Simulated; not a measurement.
**BPH2 (triplet): wB97M-V, HSE06, B2PLYP, PBE-QIDH, RPA-PBE over vertical spin and charge gaps and displaced geometries, cc-pVDZ**

Aim: run BPH2 (triplet) with these functionals over vertical spin and charge gaps and displaced geometries, and hold them against the top wave-function level at the same points.

Computed with an electronic-structure code, Gaussian basis. Level: cc-pVDZ, all electrons in the functionals, frozen cores in the correlation of double hybrids and RPA.

The runs, in order: wB97M-V, HSE06, B2PLYP, PBE-QIDH, RPA-PBE, at charge 0, triplet; charge 0, singlet; charge 0, quintet; charge 1, doublet; charge 1, quartet; displaced geometry v1; displaced geometry v2 (not every functional at every point).

28 further runs of the same task are left out: 3 for a known fault of the program, 13 that didn't finish, 12 set aside as unsound or not needed.

## Step 1: The geometry

The geometry is a PBE0/def2-TZVP stationary point (not a proven minimum).

4 atoms, charge 0, spin multiplicity 3.

Atoms are counted from 1 here; the program's logs count them from 0.

Bond lengths: B1–P2 1.888 Å, B1–H3 1.197 Å, B1–H4 1.197 Å. Angles: P2–B1–H3 120.5°, P2–B1–H4 120.5°, H3–B1–H4 119.0°.

No dispersion term is added; wB97M-V holds VV10 nonlocal correlation. HSE06 is the plane-wave form.

The geometry shown and the zero of energy belong to the point charge 0, triplet. The yardstick, UCCSDT(Q), and other wave-function levels (R restricted, U unrestricted, valence and pair active spaces) come from earlier runs.

## Step 2: wB97M-V, charge 0, triplet

Input file in.yaml:

```yaml
crystal:
  periodic: [false, false, false]
  atoms:
    - {symbol: B, position_ang: [0.000000, 0.000000, 1.306995]}
    - {symbol: P, position_ang: [0.000000, 0.000000, -0.580784]}
    - {symbol: H, position_ang: [0.000000, 1.031797, 1.914372]}
    - {symbol: H, position_ang: [0.000000, -1.031797, 1.914372]}
basis:
  gaussian: {orbitals: cc-pVDZ}
magnetization: {spin_polarized: true, initial_magnetization: 2}
hamiltonian: {xc: {name: wB97M-V}}
output: {orbitals: {seedname: orbitals}}
```

On the command line:

```bash
$ dft run in.yaml --threads 1 --pin off --events-out ev --progress --plain --max-ram 2393MiB
```

What it wrote, cut to the lines that bear on the results:

```text
Functional definition: wB97M-V
  name "wB97M-V"
  cite "Mardirossian & Head-Gordon, J. Chem. Phys. 144, 214110 (2016) doi:10.1063/1.4952647"
  cite "Becke, J. Chem. Phys. 107, 8554 (1997) doi:10.1063/1.475007"
  cite "Vydrov & Van Voorhis, J. Chem. Phys. 133, 244103 (2010) doi:10.1063/1.3521275"
  # Of w^i u^j: cxij and so on, Table III.
[...]
  gx(w, u) = 1 - cx + cx01*u + cx10*w
  gss(w, u) = css00 + css04*u^4 + css10*w + css20*w^2 + css43*w^4*u^3
  gos(w, u) = cos00 + cos10*w + (cos20 + cos21*u)*w^2 + (cos60 + cos61*u)*w^6
[...]
      + integral(e_c_pw_mod_opposite_spin*gos(b97_w_opposite, b97_u_opposite)) + vv10(b, c)
409 factors; integrals over basis functions are off by at most 8.1e-4 eV
138 factors; integrals over basis functions are off by at most 4.3e-6 eV
[...]
mean field -9993.81954487 eV, -367.2660942198 hartree, gradient 5.5e-6 eV, S^2 2.002603; 0 other end points of the search recorded, 0 dependent functions left out
reference -9993.81957563 eV, -367.2660953501 hartree; 12, 10 occupied and 30, 32 virtual orbitals, 409 factors
Total energy: -9993.81957563 eV, -367.2660953501 hartree
```

It took 11 s on 1 thread of Intel Xeon at 2.50GHz, shared host.

From the report: ⟨S²⟩ of the determinant 2.003 (pure triplet: 2.00).

## Step 3: wB97M-V, charge 0, singlet

Changes to in.yaml since step 2:

```diff
@@ -9,4 +9,4 @@
   gaussian: {orbitals: cc-pVDZ}
-magnetization: {spin_polarized: true, initial_magnetization: 2}
+magnetization: {spin_polarized: true, initial_magnetization: 0}
 hamiltonian: {xc: {name: wB97M-V}}
-output: {orbitals: {seedname: orbitals}}
+output: {forces: true, orbitals: {seedname: orbitals}}
```

Same command.

What it wrote:

```text
Functional definition: wB97M-V
  name "wB97M-V"
  cite "Mardirossian & Head-Gordon, J. Chem. Phys. 144, 214110 (2016) doi:10.1063/1.4952647"
  cite "Becke, J. Chem. Phys. 107, 8554 (1997) doi:10.1063/1.475007"
  cite "Vydrov & Van Voorhis, J. Chem. Phys. 133, 244103 (2010) doi:10.1063/1.3521275"
  # Of w^i u^j: cxij and so on, Table III.
  parameter omega = 0.3/bohr
  parameter cx = 0.15
  parameter cx01 = 1.007
  parameter cx10 = 0.259
  parameter css00 = 0.443
  parameter css04 = -1.437
  parameter css10 = -4.535
  parameter css20 = -3.390
  parameter css43 = 4.278
  parameter cos00 = 1.000
  parameter cos10 = 1.358
  parameter cos20 = 2.924
  parameter cos21 = -8.812
  parameter cos60 = -1.390
  parameter cos61 = 9.142
  parameter b = 6.0
  parameter c = 0.01
  gx(w, u) = 1 - cx + cx01*u + cx10*w
  gss(w, u) = css00 + css04*u^4 + css10*w + css20*w^2 + css43*w^4*u^3
  gos(w, u) = cos00 + cos10*w + (cos20 + cos21*u)*w^2 + (cos60 + cos61*u)*w^6
  exchange = spin_sum(e_x_unif_sr(omega)*gx(b97_w, b97_u_x)) + cx*exact_x_sr(omega) + exact_x_lr(omega)
  correlation = spin_sum(e_c_pw_mod_same_spin*gss(b97_w, b97_u_same))
      + integral(e_c_pw_mod_opposite_spin*gos(b97_w_opposite, b97_u_opposite)) + vv10(b, c)
409 factors; integrals over basis functions are off by at most 8.1e-4 eV
138 factors; integrals over basis functions are off by at most 4.3e-6 eV
mean field evaluation 1: about -9992.8158 eV, gradient 1.1e1 eV
mean field evaluation 2: about -9993.1907 eV, gradient 8.7e0 eV
mean field evaluation 4: about -9993.7580 eV, gradient 2.6e-1 eV
mean field evaluation 8: about -9993.8028 eV, gradient 3.4e-2 eV
mean field evaluation 16: about -9993.8028 eV, gradient 3.7e-5 eV
mean field evaluation 32: about -9993.8025 eV, gradient 1.6e-1 eV
mean field -9993.84284212 eV, -367.2669503778 hartree, gradient 1.8e-5 eV, S^2 0.430071; 6 other end points of the search recorded, 0 dependent functions left out
the calculation of the forces begins
reference -9993.84287332 eV, -367.2669515247 hartree; 11, 11 occupied and 31, 31 virtual orbitals, 409 factors
Total energy: -9993.84287332 eV, -367.2669515247 hartree
Atom 0 at     0.000000     0.000000     1.306995 Å, force     0.000000    -0.000000    -1.932245 eV/Å
Atom 1 at     0.000000     0.000000    -0.580784 Å, force    -0.000000     0.000000     1.912836 eV/Å
Atom 2 at     0.000000     1.031797     1.914372 Å, force    -0.000001     0.240030     0.009704 eV/Å
Atom 3 at     0.000000    -1.031797     1.914372 Å, force     0.000001    -0.240030     0.009704 eV/Å
Dipole moment:    -0.000000     0.000000    -0.040936 e Å
```

It took 26 s on 1 thread of Intel Xeon at 2.50GHz, shared host.

From the report: ⟨S²⟩ of the determinant 0.430 (pure singlet: 0.00).

From charge 0, triplet: -0.023 eV.

## Step 4: wB97M-V, charge 0, quintet

Changes to in.yaml since step 3:

```diff
@@ -9,4 +9,4 @@
   gaussian: {orbitals: cc-pVDZ}
-magnetization: {spin_polarized: true, initial_magnetization: 0}
+magnetization: {spin_polarized: true, initial_magnetization: 4}
 hamiltonian: {xc: {name: wB97M-V}}
-output: {forces: true, orbitals: {seedname: orbitals}}
+output: {orbitals: {seedname: orbitals}}
```

The command is unchanged.

What it wrote, cut to the lines that bear on the results:

```text
Functional definition: wB97M-V
  name "wB97M-V"
  cite "Mardirossian & Head-Gordon, J. Chem. Phys. 144, 214110 (2016) doi:10.1063/1.4952647"
  cite "Becke, J. Chem. Phys. 107, 8554 (1997) doi:10.1063/1.475007"
  cite "Vydrov & Van Voorhis, J. Chem. Phys. 133, 244103 (2010) doi:10.1063/1.3521275"
  # Of w^i u^j: cxij and so on, Table III.
[...]
  gx(w, u) = 1 - cx + cx01*u + cx10*w
[...]
409 factors; integrals over basis functions are off by at most 8.1e-4 eV
138 factors; integrals over basis functions are off by at most 4.3e-6 eV
[...]
mean field -9989.47945207 eV, -367.1065987514 hartree, gradient 2.5e-5 eV, S^2 6.001903; 0 other end points of the search recorded, 0 dependent functions left out
reference -9989.47948287 eV, -367.1065998831 hartree; 13, 9 occupied and 29, 33 virtual orbitals, 409 factors
Total energy: -9989.47948287 eV, -367.1065998831 hartree
```

It took 14 s on 1 thread of Intel Xeon at 2.50GHz, shared host.

From the report: ⟨S²⟩ of the determinant 6.002 (pure quintet: 6.00).

From charge 0, triplet: +4.340 eV.

## Step 5: wB97M-V, charge 1, doublet

Changes to in.yaml since step 4:

```diff
@@ -9,3 +9,4 @@
   gaussian: {orbitals: cc-pVDZ}
-magnetization: {spin_polarized: true, initial_magnetization: 4}
+total_charge: 1
+magnetization: {spin_polarized: true, initial_magnetization: 1}
 hamiltonian: {xc: {name: wB97M-V}}
```

Same command.

What it wrote, cut to the lines that bear on the results:

```text
Functional definition: wB97M-V
  name "wB97M-V"
  cite "Mardirossian & Head-Gordon, J. Chem. Phys. 144, 214110 (2016) doi:10.1063/1.4952647"
  cite "Becke, J. Chem. Phys. 107, 8554 (1997) doi:10.1063/1.475007"
  cite "Vydrov & Van Voorhis, J. Chem. Phys. 133, 244103 (2010) doi:10.1063/1.3521275"
  # Of w^i u^j: cxij and so on, Table III.
[...]
  gx(w, u) = 1 - cx + cx01*u + cx10*w
[...]
409 factors; integrals over basis functions are off by at most 8.1e-4 eV
138 factors; integrals over basis functions are off by at most 4.3e-6 eV
[...]
mean field -9984.67122626 eV, -366.9298997119 hartree, gradient 1.9e-5 eV, S^2 0.753549; 2 other end points of the search recorded, 0 dependent functions left out
reference -9984.67125786 eV, -366.9299008730 hartree; 11, 10 occupied and 31, 32 virtual orbitals, 409 factors
Total energy: -9984.67125786 eV, -366.9299008730 hartree
```

It took 9.5 s on 1 thread of Intel Xeon at 2.50GHz, shared host.

From the report: ⟨S²⟩ of the determinant 0.754 (pure doublet: 0.75).

From charge 0, triplet: +9.148 eV.

## Step 6: wB97M-V, charge 1, quartet

Changes to in.yaml since step 5:

```diff
@@ -10,4 +10,4 @@
 total_charge: 1
-magnetization: {spin_polarized: true, initial_magnetization: 1}
+magnetization: {spin_polarized: true, initial_magnetization: 3}
 hamiltonian: {xc: {name: wB97M-V}}
-output: {orbitals: {seedname: orbitals}}
+output: {forces: true, orbitals: {seedname: orbitals}}
```

The command is unchanged.

What it wrote:

```text
Functional definition: wB97M-V
  name "wB97M-V"
  cite "Mardirossian & Head-Gordon, J. Chem. Phys. 144, 214110 (2016) doi:10.1063/1.4952647"
  cite "Becke, J. Chem. Phys. 107, 8554 (1997) doi:10.1063/1.475007"
  cite "Vydrov & Van Voorhis, J. Chem. Phys. 133, 244103 (2010) doi:10.1063/1.3521275"
  # Of w^i u^j: cxij and so on, Table III.
  parameter omega = 0.3/bohr
  parameter cx = 0.15
  parameter cx01 = 1.007
  parameter cx10 = 0.259
  parameter css00 = 0.443
  parameter css04 = -1.437
  parameter css10 = -4.535
  parameter css20 = -3.390
  parameter css43 = 4.278
  parameter cos00 = 1.000
  parameter cos10 = 1.358
  parameter cos20 = 2.924
  parameter cos21 = -8.812
  parameter cos60 = -1.390
  parameter cos61 = 9.142
  parameter b = 6.0
  parameter c = 0.01
  gx(w, u) = 1 - cx + cx01*u + cx10*w
  gss(w, u) = css00 + css04*u^4 + css10*w + css20*w^2 + css43*w^4*u^3
  gos(w, u) = cos00 + cos10*w + (cos20 + cos21*u)*w^2 + (cos60 + cos61*u)*w^6
  exchange = spin_sum(e_x_unif_sr(omega)*gx(b97_w, b97_u_x)) + cx*exact_x_sr(omega) + exact_x_lr(omega)
  correlation = spin_sum(e_c_pw_mod_same_spin*gss(b97_w, b97_u_same))
      + integral(e_c_pw_mod_opposite_spin*gos(b97_w_opposite, b97_u_opposite)) + vv10(b, c)
409 factors; integrals over basis functions are off by at most 8.1e-4 eV
138 factors; integrals over basis functions are off by at most 4.3e-6 eV
mean field evaluation 1: about -9982.0073 eV, gradient 1.2e1 eV
mean field evaluation 2: about -9982.8120 eV, gradient 7.5e0 eV
mean field evaluation 4: about -9983.2750 eV, gradient 3.5e-1 eV
mean field evaluation 8: about -9983.3346 eV, gradient 6.3e-2 eV
mean field evaluation 16: about -9983.3348 eV, gradient 8.7e-5 eV
mean field -9983.33478481 eV, -366.8807863944 hartree, gradient 8.7e-5 eV, S^2 3.751358; 0 other end points of the search recorded, 0 dependent functions left out
the calculation of the forces begins
reference -9983.33481556 eV, -366.8807875245 hartree; 12, 9 occupied and 30, 33 virtual orbitals, 409 factors
Total energy: -9983.33481556 eV, -366.8807875245 hartree
Atom 0 at     0.000000     0.000000     1.306995 Å, force     0.000000     0.000000     3.071954 eV/Å
Atom 1 at     0.000000     0.000000    -0.580784 Å, force    -0.000000     0.000000    -1.582129 eV/Å
Atom 2 at     0.000000     1.031797     1.914372 Å, force     0.000000     0.514751    -0.744912 eV/Å
Atom 3 at     0.000000    -1.031797     1.914372 Å, force    -0.000000    -0.514751    -0.744912 eV/Å
Dipole moment:    -0.000000     0.000000     0.064903 e Å
```

It took 11 s on 1 thread of Intel Xeon at 2.50GHz, shared host.

From the report: ⟨S²⟩ of the determinant 3.751 (pure quartet: 3.75).

From charge 0, triplet: +10.485 eV.

## Step 7: wB97M-V, displaced geometry v1

Input file in.yaml:

```yaml
crystal:
  periodic: [false, false, false]
  atoms:
    - {symbol: B, position_ang: [0.000785, 0.010874, 1.316671]}
    - {symbol: P, position_ang: [-0.000048, -0.005269, -0.582261]}
    - {symbol: H, position_ang: [0.047916, 1.085838, 1.870281]}
    - {symbol: H, position_ang: [-0.054861, -1.040570, 1.900084]}
basis:
  gaussian: {orbitals: cc-pVDZ}
magnetization: {spin_polarized: true, initial_magnetization: 2}
hamiltonian: {xc: {name: wB97M-V}}
output: {forces: true, orbitals: {seedname: orbitals}}
```

Same command.

What it wrote:

```text
Functional definition: wB97M-V
  name "wB97M-V"
  cite "Mardirossian & Head-Gordon, J. Chem. Phys. 144, 214110 (2016) doi:10.1063/1.4952647"
  cite "Becke, J. Chem. Phys. 107, 8554 (1997) doi:10.1063/1.475007"
  cite "Vydrov & Van Voorhis, J. Chem. Phys. 133, 244103 (2010) doi:10.1063/1.3521275"
  # Of w^i u^j: cxij and so on, Table III.
  parameter omega = 0.3/bohr
  parameter cx = 0.15
  parameter cx01 = 1.007
  parameter cx10 = 0.259
  parameter css00 = 0.443
  parameter css04 = -1.437
  parameter css10 = -4.535
  parameter css20 = -3.390
  parameter css43 = 4.278
  parameter cos00 = 1.000
  parameter cos10 = 1.358
  parameter cos20 = 2.924
  parameter cos21 = -8.812
  parameter cos60 = -1.390
  parameter cos61 = 9.142
  parameter b = 6.0
  parameter c = 0.01
  gx(w, u) = 1 - cx + cx01*u + cx10*w
  gss(w, u) = css00 + css04*u^4 + css10*w + css20*w^2 + css43*w^4*u^3
  gos(w, u) = cos00 + cos10*w + (cos20 + cos21*u)*w^2 + (cos60 + cos61*u)*w^6
  exchange = spin_sum(e_x_unif_sr(omega)*gx(b97_w, b97_u_x)) + cx*exact_x_sr(omega) + exact_x_lr(omega)
  correlation = spin_sum(e_c_pw_mod_same_spin*gss(b97_w, b97_u_same))
      + integral(e_c_pw_mod_opposite_spin*gos(b97_w_opposite, b97_u_opposite)) + vv10(b, c)
409 factors; integrals over basis functions are off by at most 9.0e-4 eV
138 factors; integrals over basis functions are off by at most 4.8e-6 eV
mean field evaluation 1: about -9993.3442 eV, gradient 6.7e0 eV
mean field evaluation 2: about -9993.6730 eV, gradient 3.3e0 eV
mean field evaluation 4: about -9993.7647 eV, gradient 2.1e-1 eV
mean field evaluation 8: about -9993.8103 eV, gradient 3.5e-2 eV
mean field evaluation 16: about -9993.8103 eV, gradient 5.3e-5 eV
mean field -9993.81032608 eV, -367.2657554354 hartree, gradient 5.3e-5 eV, S^2 2.002609; 2 other end points of the search recorded, 0 dependent functions left out
the calculation of the forces begins
reference -9993.81035686 eV, -367.2657565666 hartree; 12, 10 occupied and 30, 32 virtual orbitals, 409 factors
Total energy: -9993.81035686 eV, -367.2657565666 hartree
Atom 0 at     0.000785     0.010874     1.316671 Å, force    -0.018486     0.134429    -0.261212 eV/Å
Atom 1 at    -0.000048    -0.005269    -0.582261 Å, force     0.005828    -0.010804    -0.047767 eV/Å
Atom 2 at     0.047916     1.085838     1.870281 Å, force    -0.001761    -0.233861     0.131432 eV/Å
Atom 3 at    -0.054861    -1.040570     1.900084 Å, force     0.014419     0.110236     0.177547 eV/Å
Dipole moment:     0.001104    -0.001463     0.052212 e Å
```

Run time: 13 s. Hardware: 1 thread of Intel Xeon at 2.50GHz, shared host.

From the report: ⟨S²⟩ of the determinant 2.003 (pure triplet: 2.00).

From charge 0, triplet: +0.009 eV.

## Step 8: wB97M-V, displaced geometry v2

Input file in.yaml:

```yaml
crystal:
  periodic: [false, false, false]
  atoms:
    - {symbol: B, position_ang: [0.118741, -0.003543, 1.298220]}
    - {symbol: P, position_ang: [-0.046134, 0.004831, -0.577965]}
    - {symbol: H, position_ang: [0.030487, 1.004204, 1.909011]}
    - {symbol: H, position_ang: [0.113595, -1.114659, 1.927225]}
basis:
  gaussian: {orbitals: cc-pVDZ}
magnetization: {spin_polarized: true, initial_magnetization: 2}
hamiltonian: {xc: {name: wB97M-V}}
output: {orbitals: {seedname: orbitals}}
```

Launched as before.

What it wrote, cut to the lines that bear on the results:

```text
Functional definition: wB97M-V
  name "wB97M-V"
  cite "Mardirossian & Head-Gordon, J. Chem. Phys. 144, 214110 (2016) doi:10.1063/1.4952647"
  cite "Becke, J. Chem. Phys. 107, 8554 (1997) doi:10.1063/1.475007"
  cite "Vydrov & Van Voorhis, J. Chem. Phys. 133, 244103 (2010) doi:10.1063/1.3521275"
  # Of w^i u^j: cxij and so on, Table III.
[...]
  gx(w, u) = 1 - cx + cx01*u + cx10*w
[...]
409 factors; integrals over basis functions are off by at most 9.0e-4 eV
138 factors; integrals over basis functions are off by at most 4.6e-6 eV
[...]
mean field -9993.74039091 eV, -367.2631853655 hartree, gradient 3.9e-5 eV, S^2 2.002630; 2 other end points of the search recorded, 0 dependent functions left out
reference -9993.74042174 eV, -367.2631864985 hartree; 12, 10 occupied and 30, 32 virtual orbitals, 409 factors
Total energy: -9993.74042174 eV, -367.2631864985 hartree
```

It took 13 s on 1 thread of Intel Xeon at 2.50GHz, shared host.

From the report: ⟨S²⟩ of the determinant 2.003 (pure triplet: 2.00).

From charge 0, triplet: +0.079 eV.

(Continued in part 2 of 3.)
